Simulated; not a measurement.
According to r²SCAN (plane waves, PAW), HfO2 in the monoclinic phase (P2_1/c; Hf on 4e, O on 4e, O on 4e) relaxes to a = 5.115 Å, b = 5.181 Å, c = 5.298 Å, β = 99.5°. Against the elements it lies at -364 kJ/mol of atoms, with no fitted shifts.

The Kohn–Sham gap is 4.60 eV (indirect).

Measured, for comparison: gap (eV) 5.70 [temperature not stated; as given in Kamal Choudhary, Qin Zhang, Andrew C.E. Reid et al., Scientific Data (2018), arXiv:1804.01032] against 4.60 (no spin–orbit coupling). The calculation is for a static lattice.

The r²SCAN relaxation kept the symmetry of its start. No spin polarisation was allowed. The references are the lowest solids computed at this level, not always the standard phases (solids in place of the gases). Spin–orbit coupling is left out wherever it is not named.

Potentials: the earlier of the program's two PAW sets. The files were generated under PBE; for other functionals the program regenerates the frozen cores, and for LDA and PBEsol the local potential too.
